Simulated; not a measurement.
**Where PBE holds and where it fails for 2H MoSe₂**

Programs: an electronic-structure code.

```tsv
property	PBE	LDA	PBEsol	PBE-D3(BJ)	reference	PBE less reference
lattice parameter a (Å)	3.321	3.248	3.269	3.277	3.289*	+0.97 %
c axis length (Å)	15.036	12.742	13.121	12.731	12.927*	+16.3 %
bulk modulus (GPa)	2.08	41.8	24.3	–	–	–
cohesive energy (eV/atom)	4.54	5.78	5.10	–	–	–
band gap (eV), at the measured cell, all with SOC	0.81 (indirect)	0.76	0.78	–	1.09*	-0.28 eV
electronic dielectric constant ε∞	11.0	14.1	–	14.3	–	–
dielectric constant ε0 (ions relaxed)	11.3	14.6	–	14.8	–	–
elastic constant C11 (GPa)	144	196	182	185	–	–
elastic constant C33 (GPa)	1.70	52.7	27.9	64.9	–	–
elastic constant C44 (GPa)	0.75	20.7	13.4	22.3	–	–
Voigt–Reuss–Hill bulk modulus (GPa)	20.8	53.7	39.9	55.3	–	–
polycrystal shear modulus (GPa)	14.9	40.2	31.8	41.3	–	–
formation enthalpy (eV/atom)	-0.684	-0.728	-0.719	–	–	–
interlayer binding energy (meV/Å²)	0.6	13.9	4.9	35.4	–	–
direct gap at Γ (eV), at the measured cell, all with SOC	2.34	2.32	2.34	–	–	–
```

PBE is well off the measurement for the lattice constant a (+0.97 %); lattice parameter c (+16.3 %).  In between, or not called against an uncorrected reference: band gap (-0.28 eV). Where no measured value is used, PBE differs from PBEsol by -91 % in the bulk modulus; from PBEsol by -0.56 eV/atom in the cohesive energy; from PBE-D3(BJ) by -23 % in the high-frequency dielectric constant; from PBE-D3(BJ) by -24 % in the static dielectric constant; from PBE-D3(BJ) by -22 % in the elastic constant C11; from PBE-D3(BJ) by -97 % in the elastic constant C33; from PBE-D3(BJ) by -97 % in the elastic constant C44; from PBE-D3(BJ) by -62 % in the Voigt–Reuss–Hill bulk modulus; from PBE-D3(BJ) by -64 % in the Voigt–Reuss–Hill shear modulus; from PBEsol by +0.035 eV/atom in the formation enthalpy; from PBE-D3(BJ) by -98 % in the interlayer binding energy; from PBEsol by 0.00 eV in the direct gap at Γ.

A star marks values at room or unstated temperature without corrections; heat and zero-point motion as a rule enlarge cells and lower moduli and gaps.

Called well off beyond 0.38 eV for the band gap (bounds picked here from the quality of each reference); against an uncorrected reference the lattice constant a is called beyond 0.5 % where a correction would as a rule widen the miss, else beyond 3 %; against an uncorrected reference the lattice parameter c is called beyond 1 % where a correction would as a rule widen the miss, else beyond 3 %.

Free atoms are spin-polarised, in the lowest state found; at levels without +SOC their spin–orbit coupling is left out.

Differences are worked out from the printed values.

The references are measured values: lattice constant a room temperature, lattice parameter c room temperature, band gap room temperature.

Unless a row names a cell, each level is at its own relaxed cell.

Density-functional gaps are differences of (generalised) Kohn–Sham levels.

Caveats: LDA has no dispersion term either, though it tends to give short spacings of layers, chains or molecules (LDA); an element that serves as reference has a cell well above its measured volume (PBE); for a layered or molecular solid the relaxed cell lies over 5 % above the published volume, where the minimum can be shallow (PBE); the cell comes from a level without a dispersion term, which matters for the spacing of layers, chains or molecules (PBE, PBEsol); the dispersion coefficients are held fixed in the derivatives (PBE-D3(BJ)). The program's density-functional and Hartree–Fock values are scalar-relativistic unless marked +SOC, with PAW data made under PBE.

References as tabulated in arXiv:1605.07067; Bastos et al. (2019), arXiv:1903.08112.
